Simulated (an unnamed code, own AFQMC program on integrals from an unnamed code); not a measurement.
# H2O2 (triplet): quantum Monte Carlo beside coupled cluster at scale of all distances = 1.961, cc-pVDZ, part 2 of 2

unnamed code, Gaussian basis, and an in-house AFQMC program on its integrals; all values are calculated; cc-pVDZ, frozen cores. The steps go on from the part before.

### Step 9. CCSDT(Q) on UHF

in.yaml reads:

```yaml
crystal:
  periodic: [false, false, false]
  atoms:
    - {symbol: O, position_ang: [0.000000, -0.225188, 1.832992]}
    - {symbol: O, position_ang: [0.000000, 0.225188, -1.832992]}
    - {symbol: H, position_ang: [0.000000, 1.670172, 1.977125]}
    - {symbol: H, position_ang: [0.000000, -1.670172, -1.977125]}
basis:
  gaussian: {orbitals: cc-pVDZ}
magnetization: {spin_polarized: true, initial_magnetization: 2}
correlation: {method: ccsdt_q, electrons: outside_noble_gas}
```

Run with:

```console
> dft run in.yaml --threads 1 --pin off --events-out ev --progress --plain --max-ram 1382MiB
```

The program printed, cut to the lines that bear on the results:

```text
Functional definition: HF
  name "HF"
  cite "Fock, Z. Phys. 61, 126 (1930) doi:10.1007/BF01340294"
  parent pbe
[...]
557 factors; integrals over basis functions are off by at most 1.4e-7 eV
[...]
mean field -4097.66882862 eV, -150.5865519520 hartree, gradient 7.4e-11 eV, S^2 3.773400; 90 other end points of the search recorded, 0 dependent functions left out
determinant -4097.66882862 eV, -150.5865519520 hartree, with singles and doubles -4104.60981820 eV, -150.8416286144 hartree
determinant -4097.66787258 eV, -150.5865168185 hartree, with singles and doubles -4104.61324275 eV, -150.8417544643 hartree
determinant -4097.66152304 eV, -150.5862834769 hartree, with singles and doubles -4104.61837538 eV, -150.8419430850 hartree
determinant -4097.65664105 eV, -150.5861040671 hartree, with singles and doubles -4104.60917827 eV, -150.8416050976 hartree
[...]
determinant -4096.73828725 eV, -150.5523551875 hartree, with singles and doubles -4104.38929936 eV, -150.8335246965 hartree
determinant -4094.93335569 eV, -150.4860251762 hartree, with singles and doubles -4104.49287522 eV, -150.8373310391 hartree
determinant -4094.92571646 eV, -150.4857444395 hartree, with singles and doubles -4104.49695375 eV, -150.8374809223 hartree
2 core orbitals not correlated: weight in the atoms' cores, before any rotation towards them, 1.000 or more for the frozen orbitals, at most 0.000 for the correlated occupied ones
reference -4097.66882862 eV, -150.5865519520 hartree; 8, 6 occupied and 28, 30 virtual orbitals, 557 factors
second order -5.82486276 eV of doubles, -0.00000000 eV of singles
cycle   1  -6.49591908 eV  change   -6.7e-1 eV  update   5.5e-2
[...]
cycle  90  -7.47485888 eV  change   -8.7e-8 eV  update   8.6e-7
perturbative correction -0.02639145 eV, -0.0009698679 hartree
Total energy: -4105.17007895 eV, -150.8622178172 hartree
```

It took 1.8 min on 1 thread of Intel Xeon Platinum 8375C at 2.90GHz (Ice Lake), shared host; peak memory 0.47 GiB.

From the report: ⟨S²⟩ of the determinant 3.773 (pure triplet: 2.00); correlation -7.5013 eV; T1 0.082; largest double amplitude 0.38. The determinant of CCSDT(Q) (⟨S²⟩ 3.77) is far from a pure spin state, so its energy mixes those of several spin states; high orders of coupled cluster remove much of that, low ones don't.

### Step 10. Phaseless AFQMC, CISD trial on UHF

It reads the integrals that the CCSD(T) run on this determinant wrote.

Run with:

```console
> afqmc ham --method phaseless --trial cisd --walkers 60 --populations 1 --least-time 40 --time-step 0.005 --steps-per-block 50 --equilibration-blocks 40 --max-blocks 300 --target-error 0.0009 --factor-cut 1e-05 --start spin_pure --seed 5550 --release-times 0.24,0.51,0.99,1.62,2.4 --release-step 0.03 --release-every 4 --taylor-order 6
```

The program printed:

```text
orbitals 36  electrons 8 6  factors 205 of 344
reference energy -150.58654891 Eh
CCSD correlation -0.25989347 Eh in 20 cycles, weight of the determinant in the CISD state 0.7627
energy of the start -150.749093 Eh
 block  time / (1/Eh)  mean weight  energy / Eh
     1     0.250  0.9988  -150.820465
     2     0.500  1.0004  -150.845518
     3     0.750  1.0006  -150.861646
     4     1.000  0.9996  -150.850893
     5     1.250  1.0012  -150.851143
     6     1.500  1.0049  -150.841981
     7     1.750  1.0016  -150.849159
     8     2.000  1.0020  -150.853229
     9     2.250  1.0002  -150.841445
    10     2.500  1.0009  -150.844559
    11     2.750  0.9986  -150.861653
    16     4.000  1.0005  -150.861235
    21     5.250  1.0015  -150.850963
    26     6.500  1.0036  -150.864459
    31     7.750  1.0010  -150.845953
    36     9.000  0.9983  -150.855454
    41    10.250  0.9991  -150.842233
    46    11.500  0.9984  -150.856247
    51    12.750  1.0001  -150.864112
    56    14.000  1.0019  -150.857139
    61    15.250  0.9988  -150.874900
    66    16.500  1.0019  -150.865869
    71    17.750  0.9852  -150.852265
    76    19.000  1.0016  -150.847775
    81    20.250  0.9987  -150.871796
    86    21.500  1.0033  -150.865031
    91    22.750  1.0020  -150.845966
    96    24.000  1.0008  -150.854033
   101    25.250  1.0010  -150.857197
   106    26.500  0.9974  -150.851381
   111    27.750  1.0021  -150.872585
   116    29.000  1.0034  -150.846180
   121    30.250  0.9973  -150.867612
   126    31.500  0.9929  -150.851930
   131    32.750  1.0020  -150.855937
   136    34.000  0.9965  -150.877012
   141    35.250  1.0039  -150.860661
   146    36.500  1.0037  -150.877055
   151    37.750  1.0029  -150.845340
   156    39.000  1.0011  -150.845276
   161    40.250  0.9998  -150.850324
   166    41.500  1.0000  -150.862720
   171    42.750  1.0023  -150.866079
   176    44.000  1.0022  -150.871884
   181    45.250  0.9989  -150.852303
   186    46.500  1.0006  -150.860975
   191    47.750  1.0019  -150.872163
   196    49.000  1.0018  -150.846663
   201    50.250  0.9973  -150.856176
   206    51.500  1.0016  -150.864939
   211    52.750  0.9987  -150.872616
   216    54.000  1.0003  -150.846555
   221    55.250  1.0008  -150.839515
   226    56.500  0.9765  -150.867862
blocks merged  error / Eh  count
     1  0.000724  190
     2  0.000820  95
     4  0.000867  47
     8  0.000874  23
    16  0.001026  11
released: time / (1/Eh)  energy / Eh  error  mean overlap
  0.24  -150.861204  0.001468  0.9935
  0.51  -150.860639  0.001392  0.9944
  0.99  -150.859457  0.002061  1.0230
  1.62  -150.866548  0.003599  0.9625
  2.40  -150.863221  0.004852  0.8701
energy -150.859970 +/- 0.000874 Eh
```

Hardware: 1 thread of Intel Xeon Platinum 8375C at 2.90GHz (Ice Lake), shared host.

Energy -4105.1089 ± 0.0238 eV. Caveats: constraint bias not in the error.

### Step 11. CCSD(T) on ROHF

Changes to in.yaml since step 9:

```diff
@@ -9,3 +9,3 @@
   gaussian: {orbitals: cc-pVDZ}
-magnetization: {spin_polarized: true, initial_magnetization: 2}
-correlation: {method: ccsdt_q, electrons: outside_noble_gas}
+magnetization: {spin_polarized: false, initial_magnetization: 2}
+correlation: {method: ccsd_t, electrons: outside_noble_gas, hamiltonian_folder: ham}
```

Run with:

```console
> dft run in.yaml --threads 1 --pin off --events-out ev --progress --plain --max-ram 1382MiB
```

The program printed, cut to the lines that bear on the results:

```text
Functional definition: HF
  name "HF"
  cite "Fock, Z. Phys. 61, 126 (1930) doi:10.1007/BF01340294"
  parent pbe
[...]
344 factors; integrals over basis functions are off by at most 1.1e-3 eV
[...]
mean field -4092.04463960 eV, -150.3798668177 hartree, gradient 1.2e-6 eV, S^2 2.000000; 27 other end points of the search recorded, 0 dependent functions left out
[...]
determinant -4092.04463960 eV, -150.3798668177 hartree, with singles and doubles -4104.59430022 eV, -150.8410583392 hartree
determinant -4092.04339242 eV, -150.3798209849 hartree, with singles and doubles -4104.59141928 eV, -150.8409524666 hartree
determinant -4092.02356605 eV, -150.3790923790 hartree, with singles and doubles -4104.57910565 eV, -150.8404999491 hartree
determinant -4091.43924332 eV, -150.3576189148 hartree, with singles and doubles -4101.73997932 eV, -150.7361639807 hartree
[...]
determinant -4092.04463960 eV, -150.3798668177 hartree, with singles and doubles -4104.58991012 eV, -150.8408970058 hartree
determinant -4092.04339242 eV, -150.3798209849 hartree, with singles and doubles -4104.58576559 eV, -150.8407446972 hartree
determinant -4092.02356605 eV, -150.3790923790 hartree, with singles and doubles -4104.57618905 eV, -150.8403927660 hartree
[...]
unrestricted determinant -4097.66874578 eV, -150.5865489079 hartree, S^2 3.7734
2 core orbitals not correlated: weight in the atoms' cores, before any rotation towards them, 1.000 or more for the frozen orbitals, at most 0.000 for the correlated occupied ones
reference -4092.04463960 eV, -150.3798668177 hartree; 8, 6 occupied and 28, 30 virtual orbitals, 344 factors
second order -10.19483651 eV of doubles, -0.16312837 eV of singles
cycle   1  -12.54527278 eV  change   -2.3e-6 eV  update   3.5e-6
perturbative correction -0.47098422 eV, -0.0173083510 hartree
Total energy: -4105.06089660 eV, -150.8582054399 hartree
```

Wall time 12 s (1 thread of Intel Xeon Platinum 8375C at 2.90GHz (Ice Lake), shared host).

From the report: correlation -13.0163 eV; T1 0.085; largest double amplitude 0.18.

This run also writes the integrals to the folder ham.

### Step 12. Phaseless AFQMC, CISD trial on ROHF

It reads the integrals that the CCSD(T) run on this determinant wrote.

Run with:

```console
> afqmc ham --method phaseless --trial cisd --walkers 60 --populations 1 --least-time 40 --time-step 0.005 --steps-per-block 50 --equilibration-blocks 40 --max-blocks 300 --target-error 0.0009 --factor-cut 1e-05 --start spin_pure --seed 5550 --release-times 0.24,0.51,0.99,1.62,2.4 --release-step 0.03 --release-every 4 --taylor-order 6
```

The program printed:

```text
orbitals 36  electrons 8 6  factors 205 of 344
reference energy -150.37986682 Eh
CCSD correlation -0.46102968 Eh in 40 cycles, weight of the determinant in the CISD state 0.6015
energy of the start -150.840895 Eh
 block  time / (1/Eh)  mean weight  energy / Eh
     1     0.250  0.9988  -150.827263
     2     0.500  0.9995  -150.832722
     3     0.750  1.0004  -150.840233
     4     1.000  0.9988  -150.840110
     5     1.250  1.0013  -150.840676
     6     1.500  1.0048  -150.847608
     7     1.750  1.0015  -150.836535
     8     2.000  1.0012  -150.836007
     9     2.250  1.0011  -150.835169
    10     2.500  1.0010  -150.835388
    17     4.250  1.0031  -150.852581
    25     6.250  0.9985  -150.826770
    33     8.250  1.0024  -150.838033
    41    10.250  0.9891  -150.821516
    49    12.250  0.9995  -150.839165
    57    14.250  1.0048  -150.860283
    65    16.250  0.9993  -150.825154
    73    18.250  0.9971  -150.849645
    81    20.250  1.0010  -150.847587
    89    22.250  1.0018  -150.860601
    97    24.250  1.0013  -150.825184
   105    26.250  1.0027  -150.831697
   113    28.250  0.9960  -150.873558
   121    30.250  1.0008  -150.856215
   129    32.250  0.9990  -150.845219
   137    34.250  1.0028  -150.833421
   145    36.250  1.0030  -150.866385
   153    38.250  0.9992  -150.872038
   161    40.250  0.9998  -150.807107
   169    42.250  1.0014  -150.835166
   177    44.250  1.0045  -150.864881
   185    46.250  0.9994  -150.844973
   193    48.250  0.9986  -150.862285
   201    50.250  0.9993  -150.852697
   209    52.250  1.0026  -150.842852
   217    54.250  0.9978  -150.833196
   225    56.250  1.0016  -150.836125
   233    58.250  0.9992  -150.862346
   241    60.250  0.9992  -150.853228
   249    62.250  1.0010  -150.839231
   257    64.250  0.9964  -150.868568
   265    66.250  0.9982  -150.822881
   273    68.250  1.0006  -150.836130
   281    70.250  0.9971  -150.860363
   289    72.250  0.9969  -150.872463
   297    74.250  0.9995  -150.825404
   305    76.250  1.0008  -150.839962
   313    78.250  1.0009  -150.824397
   321    80.250  1.0010  -150.834302
   329    82.250  0.9987  -150.837124
   337    84.250  0.9985  -150.845763
blocks merged  error / Eh  count
     1  0.001085  300
     2  0.001280  150
     4  0.001503  75
     8  0.001661  37
    16  0.001966  18
    32  0.002263  9
released: time / (1/Eh)  energy / Eh  error  mean overlap
  0.24  -150.845935  0.002854  0.9950
  0.51  -150.852122  0.003409  0.9926
  0.99  -150.853988  0.003883  0.9941
  1.62  -150.846227  0.005256  1.0015
  2.40  -150.855441  0.007991  0.9609
energy -150.845156 +/- 0.001966 Eh
```

Hardware: 1 thread of Intel Xeon Platinum 8375C at 2.90GHz (Ice Lake), shared host.

Energy -4104.7058 ± 0.0535 eV. Caveats: constraint bias not in the error; error above the target.

### Step 13. All levels side by side

On the UHF determinant, counted from CCSDT(Q) (a yardstick, not exact):

```tsv
level	energy (eV)	from CCSDT(Q) (meV)	statistical error (meV)
HF	-4097.6687	+7501.3	
MP2	-4103.4936	+1676.5	
CCSD	-4104.7408	+429.3	
CCSD(T)	-4104.9445	+225.6	
CCSDT(Q)	-4105.1701	0.0	
Phaseless AFQMC, CISD trial, step 0.005, 60 walkers	-4105.1089	+61.2	23.8
```

On the ROHF determinant, counted from CCSD(T) (a yardstick, not exact):

```tsv
level	energy (eV)	from CCSD(T) (meV)	statistical error (meV)
HF	-4092.0446	+13016.3	
MP2	-4102.4026	+2658.3	
CCSD	-4104.5899	+471.0	
CCSD(T)	-4105.0609	0.0	
Phaseless AFQMC, CISD trial, step 0.005, 60 walkers	-4104.7058	+355.1	53.5
```

The functionals' totals stand on their own zeros and serve differences with other points: PBE -4109.590 eV; r2SCAN -4112.159 eV; PBE0 -4109.731 eV; B3LYP -4114.174 eV; wB97M-V -4112.348 eV; B2PLYP -4110.546 eV.

### Step 14. Outcome

What follows sums up all 2 parts.

| quantity | value |
| --- | --- |
| CCSD(T) on UHF from CCSDT(Q) | +225.6 meV |
| Phaseless AFQMC, CISD trial on UHF from CCSDT(Q) | +61.2 ± 23.8 meV |
| Phaseless AFQMC, CISD trial on ROHF from CCSD(T) | +355.1 ± 53.5 meV |

On UHF the phaseless walk with the CISD trial lies +61.2 meV from CCSDT(Q), within three error bars. On ROHF the phaseless walk with the CISD trial lies +355.1 meV from CCSD(T), 7 times its error bar. Error bars are statistical and leave out the constraint, the time step and what remains of the start.
